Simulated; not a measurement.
# PH₂+ (triplet): one geometry, many settings at angle H2–P1–H3 = 120.2°

What do other methods and options give for PH₂+ (triplet) at this geometry, and how long do they take?

Method: the settings change from run to run; program: unnamed code, Gaussian basis.

19 further runs of the same task are left out: 10 that didn't finish, 9 set aside as unsound or not needed.

## (1) What is computed

The geometry derives from a PBE0/def2-TZVP stationary point (not a proven minimum). One angle is set to the value named; bond lengths are kept.

3 atoms, charge 1, spin multiplicity 3.

Atoms are counted from 1 here; the program's logs count them from 0.

Bond lengths: P1–H2 1.416 Å, P1–H3 1.416 Å. Angles: H2–P1–H3 120.2°.

## (2) BCCD on UHF/cc-pVDZ

File in.yaml:

```yaml
crystal:
  periodic: [false, false, false]
  atoms:
    - {symbol: P, position_ang: [0.000000, -0.043133, 0.000000]}
    - {symbol: H, position_ang: [0.000000, 0.662737, -1.227545]}
    - {symbol: H, position_ang: [0.000000, 0.662737, 1.227545]}
basis:
  gaussian: {orbitals: cc-pVDZ}
total_charge: 1
magnetization: {spin_polarized: true, initial_magnetization: 2}
correlation: {method: bccd, electrons: outside_noble_gas}
accuracy: high
```

The run is started by

```sh
dft run in.yaml --threads 1 --pin off --events-out ev --progress --plain --max-ram 2393MiB
```

Log, shortened:

```text
Functional definition: HF
  name "HF"
  cite "Fock, Z. Phys. 61, 126 (1930) doi:10.1007/BF01340294"
  parent pbe
[...]
545 factors; integrals over basis functions are off by at most 3.0e-9 eV
[...]
mean field -9293.47496727 eV, -341.5289057036 hartree, gradient 2.9e-8 eV, S^2 2.007091; 0 other end points of the search recorded, 0 dependent functions left out
5 core orbitals not correlated: weight in the atoms' cores, before any rotation towards them, 1.000 or more for the frozen orbitals, at most 0.000 for the correlated occupied ones
reference -9293.47496727 eV, -341.5289057036 hartree; 4, 2 occupied and 19, 21 virtual orbitals, 545 factors
second order -2.18435636 eV of doubles, -0.00000000 eV of singles
cycle   1  -2.63158792 eV  change   -4.5e-1 eV  update   4.8e-2
[...]
cycle  20  -2.80025604 eV  change   3.7e-10 eV  update  3.0e-10
Total energy: -9296.27522331 eV, -341.6318132151 hartree
```

Run time: 0.72 s. Hardware: 1 thread of Arm Neoverse V1, shared host.

From the report: ⟨S²⟩ of the determinant 2.007 (pure triplet: 2.00); correlation -2.8003 eV; largest double amplitude 0.04.

## (3) CCSD on UHF/def2-TZVP

Edit in.yaml of step 2 so:

```diff
@@ -7,6 +7,6 @@
 basis:
-  gaussian: {orbitals: cc-pVDZ}
+  gaussian: {orbitals: def2-TZVP}
 total_charge: 1
 magnetization: {spin_polarized: true, initial_magnetization: 2}
-correlation: {method: bccd, electrons: outside_noble_gas}
+correlation: {method: ccsd, electrons: outside_noble_gas}
 accuracy: high
```

Same command.

Log, shortened:

```text
Functional definition: HF
  name "HF"
  cite "Fock, Z. Phys. 61, 126 (1930) doi:10.1007/BF01340294"
  parent pbe
[...]
739 factors; integrals over basis functions are off by at most 3.4e-9 eV
[...]
mean field -9293.72846681 eV, -341.5382216398 hartree, gradient 2.3e-8 eV, S^2 2.008311; 0 other end points of the search recorded, 0 dependent functions left out
5 core orbitals not correlated: weight in the atoms' cores, before any rotation towards them, 1.000 or more for the frozen orbitals, at most 0.000 for the correlated occupied ones
reference -9293.72846681 eV, -341.5382216398 hartree; 4, 2 occupied and 40, 42 virtual orbitals, 739 factors
second order -2.57342660 eV of doubles, -0.00000000 eV of singles
cycle   1  -3.03867279 eV  change   -4.7e-1 eV  update   5.2e-2
[...]
cycle  21  -3.23542372 eV  change   8.5e-11 eV  update  2.9e-10
Total energy: -9296.96389053 eV, -341.6571212686 hartree
```

Run time: 1.2 s. Hardware: 1 thread of Arm Neoverse V1, shared host.

From the report: ⟨S²⟩ of the determinant 2.008 (pure triplet: 2.00); correlation -3.2354 eV; T1 0.017; largest double amplitude 0.04.

## (4) MRCISD+Q(2,6)/def2-SVP

File in.yaml:

```yaml
crystal:
  periodic: [false, false, false]
  atoms:
    - {symbol: P, position_ang: [0.000000, -0.043133, 0.000000]}
    - {symbol: H, position_ang: [0.000000, 0.662737, -1.227545]}
    - {symbol: H, position_ang: [0.000000, 0.662737, 1.227545]}
basis:
  gaussian: {orbitals: def2-SVP}
total_charge: 1
magnetization: {spin_polarized: false, initial_magnetization: 2}
hamiltonian: {pseudopotentials: {relativity: scalar}}
correlation: {method: fic_mrcisd_q, electrons: valence, active_space: {window: {electrons: 2, orbitals: 6}}}
```

The command is unchanged.

Log, shortened:

```text
Functional definition: HF
  name "HF"
  cite "Fock, Z. Phys. 61, 126 (1930) doi:10.1007/BF01340294"
  parent pbe
[...]
264 factors; integrals over basis functions are off by at most 8.9e-4 eV
[...]
mean field -9310.36261977 eV, -342.1495154862 hartree, gradient 2.7e-6 eV, S^2 2.000000; 0 other end points of the search recorded, 0 dependent functions left out
reference -9310.36261977 eV, -342.1495154862 hartree; 9, 7 occupied and 19, 21 virtual orbitals, 264 factors
state -9310.51233535 eV, -342.1550174322 hartree
contracted CI cycle   1: correlation 0.00000000 eV, 0.0000000000 hartree, residual 1.23e1 eV
contracted CI cycle   2: correlation -2.53708338 eV, -0.0932360944 hartree, residual 2.31e0 eV
contracted CI cycle   3: correlation -2.64896993 eV, -0.0973478495 hartree, residual 7.22e-1 eV
contracted CI cycle   4: correlation -2.65984852 eV, -0.0977476301 hartree, residual 2.00e-1 eV
contracted CI cycle   5: correlation -2.66064834 eV, -0.0977770232 hartree, residual 5.37e-2 eV
contracted CI cycle   6: correlation -2.66071363 eV, -0.0977794222 hartree, residual 1.83e-2 eV
contracted CI cycle   7: correlation -2.66072069 eV, -0.0977796820 hartree, residual 5.62e-3 eV
contracted CI cycle   8: correlation -2.66072135 eV, -0.0977797062 hartree, residual 1.68e-3 eV
contracted CI cycle   9: correlation -2.66072141 eV, -0.0977797083 hartree, residual 4.99e-4 eV
state -9310.51233535 eV, -342.1550174322 hartree; corrected -9313.32563166 eV, -342.2584041648 hartree
Total energy: -9313.32563166 eV, -342.2584041648 hartree
Relativity: scalar
```

It took 0.93 s on 1 thread of Arm Neoverse V1, shared host.

From the report: 10 determinants; active occupations 1.00, 1.00, 0.00, 0.00, 0.00, 0.00.

## (5) HF/def2-mTZVP

File in.yaml:

```yaml
crystal:
  periodic: [false, false, false]
  atoms:
    - {symbol: P, position_ang: [0.000000, -0.043133, 0.000000]}
    - {symbol: H, position_ang: [0.000000, 0.662737, -1.227545]}
    - {symbol: H, position_ang: [0.000000, 0.662737, 1.227545]}
basis:
  gaussian: {orbitals: def2-mTZVP, point_charges: [{charge: -0.50, position_ang: [2.863, -0.304, 0.743]}]}
total_charge: 1
magnetization: {spin_polarized: false, initial_magnetization: 2}
hamiltonian: {xc: hf}
output: {orbitals: {seedname: orbitals}}
```

Same command.

Log:

```text
Functional definition: HF
  name "HF"
  cite "Fock, Z. Phys. 61, 126 (1930) doi:10.1007/BF01340294"
  parent pbe
  exchange = exact_x
  correlation = 0
247 factors; integrals over basis functions are off by at most 7.5e-4 eV
mean field evaluation 1: about -9295.1123 eV, gradient 8.3e0 eV
mean field evaluation 2: about -9295.1146 eV, gradient 8.3e0 eV
mean field evaluation 4: about -9295.6553 eV, gradient 5.5e-1 eV
mean field evaluation 8: about -9295.6595 eV, gradient 1.4e-4 eV
mean field -9295.65951825 eV, -341.6091864714 hartree, gradient 6.9e-6 eV, S^2 2.000000; 0 other end points of the search recorded, 0 dependent functions left out
reference -9295.65951825 eV, -341.6091864714 hartree; 9, 7 occupied and 19, 21 virtual orbitals, 247 factors
Total energy: -9295.65951825 eV, -341.6091864714 hartree
```

Wall time 0.12 s (1 thread of Arm Neoverse V1, shared host).

## (6) CCSDT on ROHF/6-31G*

File in.yaml:

```yaml
crystal:
  periodic: [false, false, false]
  atoms:
    - {symbol: P, position_ang: [0.000000, -0.043133, 0.000000]}
    - {symbol: H, position_ang: [0.000000, 0.662737, -1.227545]}
    - {symbol: H, position_ang: [0.000000, 0.662737, 1.227545]}
basis:
  gaussian: {orbitals: "6-31G*"}
total_charge: 1
magnetization: {spin_polarized: false, initial_magnetization: 2}
correlation: {method: ccsdt, electrons: valence}
```

Launched as before.

Log, shortened:

```text
Functional definition: HF
  name "HF"
  cite "Fock, Z. Phys. 61, 126 (1930) doi:10.1007/BF01340294"
  parent pbe
[...]
382 factors; integrals over basis functions are off by at most 5.7e-8 eV
[...]
mean field -9292.77230692 eV, -341.5030834119 hartree, gradient 7.6e-7 eV, S^2 2.000000; 0 other end points of the search recorded, 0 dependent functions left out
5 core orbitals not correlated: weight in the atoms' cores, before any rotation towards them, 1.000 or more for the frozen orbitals, at most 0.000 for the correlated occupied ones
reference -9292.77230692 eV, -341.5030834119 hartree; 4, 2 occupied and 14, 16 virtual orbitals, 382 factors
second order -1.81120485 eV of doubles, -0.04456068 eV of singles
cycle   1  -2.24868783 eV  change   -3.9e-1 eV  update   5.1e-2
[...]
cycle  12  -2.48792318 eV  change   -1.2e-7 eV  update   4.2e-7
Total energy: -9295.26023010 eV, -341.5945129025 hartree
```

It took 0.84 s on 1 thread of Arm Neoverse V1, shared host.

From the report: correlation -2.4879 eV; T1 0.019; largest double amplitude 0.06.

## (7) MRCISD+Q(relaxed)(2,4)/cc-pVDZ

Edit in.yaml of step 6 so:

```diff
@@ -7,5 +7,6 @@
 basis:
-  gaussian: {orbitals: "6-31G*"}
+  gaussian: {orbitals: cc-pVDZ}
 total_charge: 1
 magnetization: {spin_polarized: false, initial_magnetization: 2}
-correlation: {method: ccsdt, electrons: valence}
+hamiltonian: {pseudopotentials: {relativity: none}}
+correlation: {method: fic_mrcisd_q_relaxed, electrons: outside_noble_gas, active_space: {window: {electrons: 2, orbitals: 4}, states: [{multiplicity: 3, weights: [0.5, 1, 0.5]}], root: 0}}
```

Same command.

Log, shortened:

```text
Functional definition: HF
  name "HF"
  cite "Fock, Z. Phys. 61, 126 (1930) doi:10.1007/BF01340294"
  parent pbe
[...]
501 factors; integrals over basis functions are off by at most 1.3e-7 eV
[...]
mean field -9293.40108719 eV, -341.5261906608 hartree, gradient 1.2e-6 eV, S^2 2.000000; 0 other end points of the search recorded, 0 dependent functions left out
reference -9293.40108719 eV, -341.5261906608 hartree; 9, 7 occupied and 19, 21 virtual orbitals, 501 factors
state -9293.23742429 eV, -341.5201761601 hartree
state -9286.24011952 eV, -341.2630299527 hartree
state -9285.46578959 eV, -341.2345738527 hartree
contracted CI cycle   1: correlation 0.00000000 eV, 0.0000000000 hartree, residual 1.26e1 eV
contracted CI cycle   2: correlation -2.83107787 eV, -0.1040401926 hartree, residual 2.07e0 eV
[...]
contracted CI cycle  10: correlation -3.03794553 eV, -0.1116424391 hartree, residual 8.83e-3 eV
contracted CI cycle  11: correlation -3.03794750 eV, -0.1116425113 hartree, residual 2.94e-3 eV
contracted CI cycle  12: correlation -3.03794770 eV, -0.1116425188 hartree, residual 8.79e-4 eV
contracted CI cycle  13: correlation -3.03794772 eV, -0.1116425194 hartree, residual 2.88e-4 eV
contracted CI cycle  14: correlation -3.03794772 eV, -0.1116425196 hartree, residual 1.98e-4 eV
contracted CI cycle  15: correlation -3.03794772 eV, -0.1116425196 hartree, residual 1.57e-4 eV
contracted CI cycle  16: correlation -3.03794772 eV, -0.1116425197 hartree, residual 8.68e-5 eV
contracted CI cycle  17: correlation -3.03794772 eV, -0.1116425197 hartree, residual 2.98e-5 eV
contracted CI cycle  18: correlation -3.03794772 eV, -0.1116425197 hartree, residual 9.55e-6 eV
state -9285.46578959 eV, -341.2345738527 hartree; corrected -9288.94841244 eV, -341.3625578819 hartree
Total energy: -9296.35638828 eV, -341.6347959726 hartree
```

It took 0.99 s on 1 thread of Arm Neoverse V1, shared host.

From the report: 4 determinants; active occupations (of the averaged states) 1.00, 0.50, 0.25, 0.25.

## (8) CCSD on ROHF/cc-pVDZ

File in.yaml:

```yaml
crystal:
  periodic: [false, false, false]
  atoms:
    - {symbol: P, position_ang: [0.000000, -0.043133, 0.000000]}
    - {symbol: H, position_ang: [0.000000, 0.662737, -1.227545]}
    - {symbol: H, position_ang: [0.000000, 0.662737, 1.227545]}
basis:
  gaussian: {orbitals: cc-pVDZ}
total_charge: 1
magnetization: {spin_polarized: false, initial_magnetization: 2}
correlation: {method: ccsd, electrons: all}
output: {forces: true}
```

Same command.

Log, shortened:

```text
Functional definition: HF
  name "HF"
  cite "Fock, Z. Phys. 61, 126 (1930) doi:10.1007/BF01340294"
  parent pbe
[...]
282 factors; integrals over basis functions are off by at most 1.3e-3 eV
[...]
mean field -9293.40106992 eV, -341.5261900260 hartree, gradient 1.4e-6 eV, S^2 2.000000; 0 other end points of the search recorded, 0 dependent functions left out
reference -9293.40106992 eV, -341.5261900260 hartree; 9, 7 occupied and 19, 21 virtual orbitals, 282 factors
second order -2.39588596 eV of doubles, -0.04746671 eV of singles
cycle   1  -2.87806324 eV  change   -4.3e-1 eV  update   4.8e-2
[...]
cycle   9  -3.05208659 eV  change    9.9e-7 eV  update   2.6e-6
[...]
Total energy: -9296.45315651 eV, -341.6383521395 hartree
Atom 0 at     0.000000    -0.043133     0.000000 Å, force    -0.000000     0.087398    -0.000000 eV/Å
Atom 1 at     0.000000     0.662737    -1.227545 Å, force     0.000000    -0.043699    -0.112798 eV/Å
Atom 2 at     0.000000     0.662737     1.227545 Å, force     0.000000    -0.043699     0.112798 eV/Å
Dipole moment:    -0.000000     0.110488     0.000000 e Å
```

Run time: 0.99 s. Hardware: 1 thread of Arm Neoverse V1, shared host.

From the report: correlation -3.0521 eV; T1 0.012; largest double amplitude 0.04.

## (9) CCSDT(Q) on ROHF/cc-pVDZ

Edit in.yaml of step 8 so:

```diff
@@ -10,3 +10,3 @@
 magnetization: {spin_polarized: false, initial_magnetization: 2}
-correlation: {method: ccsd, electrons: all}
-output: {forces: true}
+correlation: {method: ccsdt_q, electrons: outside_noble_gas}
+accuracy: high
```

The command is unchanged.

Log, shortened:

```text
Functional definition: HF
  name "HF"
  cite "Fock, Z. Phys. 61, 126 (1930) doi:10.1007/BF01340294"
  parent pbe
[...]
545 factors; integrals over basis functions are off by at most 3.0e-9 eV
[...]
mean field -9293.40108722 eV, -341.5261906617 hartree, gradient 2.8e-8 eV, S^2 2.000000; 0 other end points of the search recorded, 0 dependent functions left out
5 core orbitals not correlated: weight in the atoms' cores, before any rotation towards them, 1.000 or more for the frozen orbitals, at most 0.000 for the correlated occupied ones
reference -9293.40108722 eV, -341.5261906617 hartree; 4, 2 occupied and 19, 21 virtual orbitals, 545 factors
second order -2.20803055 eV of doubles, -0.04693734 eV of singles
cycle   1  -2.69989721 eV  change   -4.4e-1 eV  update   5.2e-2
[...]
cycle  20  -2.95006187 eV  change   7.9e-11 eV  update  6.0e-10
perturbative correction -0.00125923 eV, -0.0000462760 hartree
Total energy: -9296.35240832 eV, -341.6346497117 hartree
```

Run time: 3.2 s. Hardware: 1 thread of Arm Neoverse V1, shared host.

From the report: correlation -2.9513 eV; T1 0.020; largest double amplitude 0.05.

## (10) BCCD/6-31++G**

File in.yaml:

```yaml
crystal:
  periodic: [false, false, false]
  atoms:
    - {symbol: P, position_ang: [0.000000, -0.043133, 0.000000]}
    - {symbol: H, position_ang: [0.000000, 0.662737, -1.227545]}
    - {symbol: H, position_ang: [0.000000, 0.662737, 1.227545]}
basis:
  gaussian: {orbitals: "6-31++G**"}
total_charge: 1
magnetization: {spin_polarized: true, initial_magnetization: 2}
hamiltonian: {xc: {name: B3LYP}}
correlation: {method: bccd, electrons: all, diis_vectors: 12}
scf: {lower_state_search: full}
output: {forces: true}
```

Launched as before.

Log, shortened:

```text
Functional definition: B3LYP
  name "B3LYP"
  cite "Stephens, Devlin, Chabalowski & Frisch, J. Phys. Chem. 98, 11623 (1994) doi:10.1021/j100096a001"
  cite "Becke, Phys. Rev. A 38, 3098 (1988) doi:10.1103/PhysRevA.38.3098"
  cite "Lee, Yang & Parr, Phys. Rev. B 37, 785 (1988) doi:10.1103/PhysRevB.37.785"
  cite "Vosko, Wilk & Nusair, Can. J. Phys. 58, 1200 (1980) doi:10.1139/p80-159"
[...]
312 factors; integrals over basis functions are off by at most 7.3e-4 eV
[...]
mean field -9309.54879616 eV, -342.1196080202 hartree, gradient 7.1e-6 eV, S^2 2.002104; 2 other end points of the search recorded, 0 dependent functions left out
reference -9292.78854658 eV, -341.5036802084 hartree; 9, 7 occupied and 26, 28 virtual orbitals, 312 factors
second order -2.53572819 eV of doubles, -0.16220454 eV of singles
cycle   1  -3.03500519 eV  change   -3.4e-1 eV  update   4.0e-2
[...]
cycle  10  -3.16538839 eV  change   -7.0e-8 eV  update   1.4e-6
[...]
Total energy: -9295.95393497 eV, -341.6200060862 hartree
Atom 0 at     0.000000    -0.043133     0.000000 Å, force    -0.000000     0.476236    -0.000000 eV/Å
Atom 1 at     0.000000     0.662737    -1.227545 Å, force    -0.000000    -0.238118     0.279344 eV/Å
Atom 2 at     0.000000     0.662737     1.227545 Å, force    -0.000000    -0.238118    -0.279343 eV/Å
Dipole moment:    -0.000000     0.097958     0.000000 e Å
```

Run time: 3.8 s. Hardware: 1 thread of Arm Neoverse V1, shared host.

From the report: ⟨S²⟩ of the determinant 2.002 (pure triplet: 2.00); correlation -3.1654 eV; largest double amplitude 0.03.

## (11) All runs side by side

Where basis and cores are those of an earlier FCI/cc-pVDZ run (-9296.3526 eV), and the state is the same kind, the miss against it is given.

```csv
level,correlated,functions,energy (eV),from FCI (meV),time
BCCD on UHF/cc-pVDZ,outside noble gas,28,-9296.2752,77.4,0.72 s
CCSD on UHF/def2-TZVP,outside noble gas,49,-9296.9639,,1.2 s
"MRCISD+Q(2,6)/def2-SVP (relativity set)",valence,28,-9313.3256,,0.93 s
HF/def2-mTZVP (beside a point charge),,28,-9295.6595,,0.12 s
CCSDT on ROHF/6-31G*,valence,23,-9295.2602,,0.84 s
"MRCISD+Q(relaxed)(2,4)/cc-pVDZ (lowest root of an average)",outside noble gas,28,-9296.3564,,0.99 s
CCSD on ROHF/cc-pVDZ,all,28,-9296.4532,,0.99 s
CCSDT(Q) on ROHF/cc-pVDZ,outside noble gas,28,-9296.3524,0.2,3.2 s
BCCD/6-31++G** (on B3LYP orbitals),all,35,-9295.9539,,3.8 s
```

## (12) Outcome

| quantity | value |
| --- | --- |
| runs | 9 |
| quickest | HF/def2-mTZVP (beside a point charge), 0.12 s |
| slowest | BCCD/6-31++G** (on B3LYP orbitals), 3.8 s |

In words: Total energies in different bases, with other cores or another treatment of relativity can't be set against each other. BCCD/6-31++G** (on B3LYP orbitals) took 31 times as long as HF/def2-mTZVP (beside a point charge); the jobs differ in more than the method. Among the correlated runs with a miss given, it spans +0 to +77 meV.
